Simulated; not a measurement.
## CeO$_{2}$: computed property card

CeO$_{2}$ (fluorite, Fm-3m), a = 5.359 Å, b = 5.359 Å, c = 5.359 Å, α = 90.00°, β = 90.00°, γ = 90.00°; the cell used has 3 atoms.

Space group Fm-3m (No. 225), fluorite; conventional cell a = b = c = 5.3587 Å, α = β = γ = 90.00°.

Method: plane-wave PAW LDA. Structure relaxed to zero pressure with the same functional. Other levels are named where they apply.

Cell and energy:

* **Volume per atom**: 12.82 Å³
* **Density**: 7.43 g/cm³
* **Formation energy from the elements (no fitted shifts)**: -3.58 eV/atom

Electronic structure:

* **Band gap**: 2.02 eV (indirect)
* **Valence-band maximum**: on the K–Γ line, 28 % of the way from K
* **Conduction-band minimum**: at L (4 equivalent valleys)
* **Smallest direct gap on the standard path**: 2.12 eV
* **Electron effective mass**: 1.2, 10, 10 mₑ (principal values)
* **Weight of the conduction-edge state by species (Voronoi cells)**: Ce 93 %, O 7 %
* **Hole effective mass**: 1.1, 1.2, 1.9 mₑ (principal values)
* **Weight of the valence-edge state by species (Voronoi cells)**: O 85 %, Ce 15 %

Mechanics:

- Bulk modulus (Birch–Murnaghan fit) = 2060 kbar
- Pressure derivative B′ = 4.4
- Elastic constants (relaxed ions, GPa) = C11 = 377, C12 = 121, C44 = 67.9
- Mechanical stability = stable (all eigenvalues of C positive)
- Hill bulk and shear moduli = 206 and 87.9 GPa
- Young's modulus = 231 GPa
- Poisson's ratio = 0.31
- Debye temperature from the elastic constants = 490 K

Dielectric response:

* **Electronic dielectric constant ε∞ (DFPT)**: 7.72
* **Static dielectric constant ε0 (ions relaxed, cell fixed)**: 26.7
* **Born charges (a third of the trace)**: Ce +5.77, O -2.88 e

Phonons:

- Highest zone-centre frequency (without LO–TO term): 447 cm⁻¹
- Zone-centre stability: no imaginary mode at Γ
- Dynamical stability on the path: stable (no imaginary branch)
- Zero-point energy: 57.7 meV/atom
- Vibrational entropy at 300 K: 20.6 J/(K·mol of atoms)

Measured values beside these (the calculation is for a static lattice, so differences also hold thermal and zero-point effects unless the basis says static lattice):

| quantity | measured | LDA | basis and source |
|---|---|---|---|
| a (Å) | 5.391 | 5.359 | 0 K or low temperature; 0 K; extrapolated to 0 K; as given in arXiv:2411.06536 |
| B₀ (GPa) | 220 | 206 | room temperature; as given in High Pressure Brillouin Spectroscopy and X-ray Diffraction of Cerium Dioxide, PMC8269805 |
| ε∞ | 5.31 | 7.72 | temperature not stated; as given in Toward a consistent prediction of defect chemistry in CeO2 (PMC9835833) |
| C11 (GPa) | 403 | 377 | temperature not stated; as given in Atomistic and experimental study on thermal conductivity of bulk and porous cerium dioxide (PMC6474893) |
| C12 (GPa) | 105 | 121 | temperature not stated; as given in Atomistic and experimental study on thermal conductivity of bulk and porous cerium dioxide (PMC6474893) |
| C44 (GPa) | 60.0 | 67.9 | temperature not stated; as given in Atomistic and experimental study on thermal conductivity of bulk and porous cerium dioxide (PMC6474893) |
| ΔH_f (eV/atom) | -3.76 | -3.58 | room temperature; 298 K; as given in CRC Handbook of Chemistry and Physics, Standard Thermodynamic Properties of Chemical Substances |

The LDA relaxation kept the symmetry of its start. The run is not spin-polarised. The 4f shell is in the valence. No Hubbard U is applied. The references are the lowest solids computed at this level, not always the standard phases (solids in place of the gases). Scalar-relativistic: spin–orbit coupling is off unless named, which matters more the heavier the elements.

Potentials: the later of the program's two PAW sets.
